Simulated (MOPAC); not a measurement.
Job for MOPAC: AM1 on NO, 2S+1 = 2, a point of a bond scan (R = 1.546 Å).

```
AM1 1SCF PRECISE CHARGE=0 UHF MS=0.5 THREADS=1
NO

N     -0.00000000 1    -0.00000000 1    -0.61062682 1
O      0.00000000 1     0.00000000 1     0.93502231 1
```

Output:

```
*******************************************************************************
 **                                                                           **
 **                              MOPAC v23.2.5                                **
 **                                                                           **
 *******************************************************************************
 ** MOPAC's Digital Object Identifier: https://doi.org/10.5281/zenodo.6511958 **
 **                                                                           **
 ** Please cite the open-source release paper for use of this MOPAC version:  **
 ** J. E. Moussa and J. J. P. Stewart (2026)                                  **
 ** MOPAC: An open-source semiempirical molecular orbital program             **
 ** J. Open Source Softw., 11(119), 8025, https://doi.org/10.21105/joss.08025 **
 *******************************************************************************

                              AM1 CALCULATION RESULTS

 *******************************************************************************
 *  AM1        - The AM1 Hamiltonian to be used
 *  UHF        - UNRESTRICTED HARTREE-FOCK CALCULATION
 *
 *
 *
 *                 CHARGE ON SYSTEM = 0
 *
 *
 *
 *  MS=        - IN MECI, MAGNETIC COMPONENT OF SPIN =  0.5
 *  PRECISE    - TIGHTER CRITERIA TO BE USED
 *  1SCF       - DO 1 SCF AND THEN STOP
 *  THREADS=1  - MULTI-THREADING NOT USED
 *  T=         - A TIME OF 172800.0 SECONDS REQUESTED
 *  DUMP=N     - RESTART FILE WRITTEN EVERY 7200.0 SECONDS REQUESTED
 *******************************************************************************
AM1 1SCF PRECISE CHARGE=0 UHF MS=0.5 THREADS=1
 NO

   ATOM   CHEMICAL          X               Y               Z
  NUMBER   SYMBOL      (ANGSTROMS)     (ANGSTROMS)     (ANGSTROMS)

     1       N         -0.00000000  *  -0.00000000  *  -0.61062682  *
     2       O          0.00000000  *   0.00000000  *   0.93502231  *



          CARTESIAN COORDINATES

    NO.       ATOM           X           Y           Z

     1         N         -0.0000     -0.0000     -0.6106
     2         O          0.0000      0.0000      0.9350

  N: (AM1): M.J.S. DEWAR ET AL, J. AM. CHEM. SOC. 107 3902-3909 (1985)
  O: (AM1): M.J.S. DEWAR ET AL, J. AM. CHEM. SOC. 107 3902-3909 (1985)

           Empirical Formula: N O  =     2 atoms



      MOLECULAR POINT GROUP   :   C*v


          UHF CALCULATION, NO. OF ALPHA ELECTRONS =    6
                           NO. OF BETA  ELECTRONS =    5

 -------------------------------------------------------------------------------
 AM1 1SCF PRECISE CHARGE=0 UHF MS=0.5 THREADS=1
 NO



     1SCF WAS SPECIFIED, SO BFGS WAS NOT USED
     SCF FIELD WAS ACHIEVED


                              AM1 CALCULATION
                                                       MOPAC v23.2.5 Linux




          FINAL HEAT OF FORMATION =        125.94179 KCAL/MOL =     526.94044 KJ/MOL


          COSMO AREA              =         56.57 SQUARE ANGSTROMS
          COSMO VOLUME            =         38.07 CUBIC ANGSTROMS

          IONIZATION POTENTIAL    =         12.163075 EV
          ALPHA SOMO LUMO (EV)    =        -12.163 -0.948
          BETA  SOMO LUMO (EV)    =        -14.054 -0.032
          NO. OF ALPHA ELECTRONS  =          6
          NO. OF BETA  ELECTRONS  =          5
          MOLECULAR WEIGHT        =         30.0061         POINT GROUP:  C*v

          MOLECULAR DIMENSIONS (Angstroms)

            Atom       Atom       Distance
            O     2    N     1     1.54565
            O     2    N     1     0.00000
            N     1    O     2     0.00000


          SCF CALCULATIONS        =          1





   ATOM   CHEMICAL          X               Y               Z
  NUMBER   SYMBOL      (ANGSTROMS)     (ANGSTROMS)     (ANGSTROMS)

     1       N         -0.00000000  *  -0.00000000  *  -0.61062682  *
     2       O          0.00000000  *   0.00000000  *   0.93502231  *

                             CARTESIAN COORDINATES

   1    N       -0.000000000    -0.000000000    -0.610626820
   2    O        0.000000000     0.000000000     0.935022310


           Empirical Formula: N O  =     2 atoms



      MOLECULAR POINT GROUP   :   C*v


          ALPHA EIGENVALUES
 -33.28373 -27.99215 -15.49234 -14.77936 -13.88373 -12.16308  -0.94830   1.38863


           BETA EIGENVALUES
 -35.73915 -23.83026 -15.51779 -15.08340 -14.05398  -0.03225   0.07588   1.89505


              NET ATOMIC CHARGES AND DIPOLE CONTRIBUTIONS

  ATOM NO.   TYPE          CHARGE      No. of ELECS.   s-Pop       p-Pop
    1          N           0.125306        4.8747     1.96760     2.90709
    2          O          -0.125306        6.1253     1.98137     4.14394
 DIPOLE           X         Y         Z       TOTAL
 POINT-CHG.     0.000     0.000    -0.930     0.930
 HYBRID        -0.000     0.000     0.300     0.300
 SUM           -0.000     0.000    -0.630     0.630


          ATOMIC ORBITAL ELECTRON POPULATIONS

     Atom    s        px        py        pz
    1  N   1.96760   1.03860   0.96787   0.90063
    2  O   1.98137   1.96140   1.03213   1.15040


                    (SZ)    =    0.500000
                    (S**2)  =    1.631193


          ATOMIC ORBITAL SPIN POPULATIONS

    Atom   Total    s     px     py     pz
         Atomic
    1  N  2.0681  0.003  0.961  0.915  0.189
    2  O -1.0681  0.000  0.039 -0.915 -0.192

 **********************
 *                    *
 * JOB ENDED NORMALLY *
 *                    *
 **********************




 == MOPAC DONE ==
```

The run finished. Its determinant has ⟨S²⟩ = 1.63, a mixture of spin states.

Cost: around 0.06 core-seconds (rough).
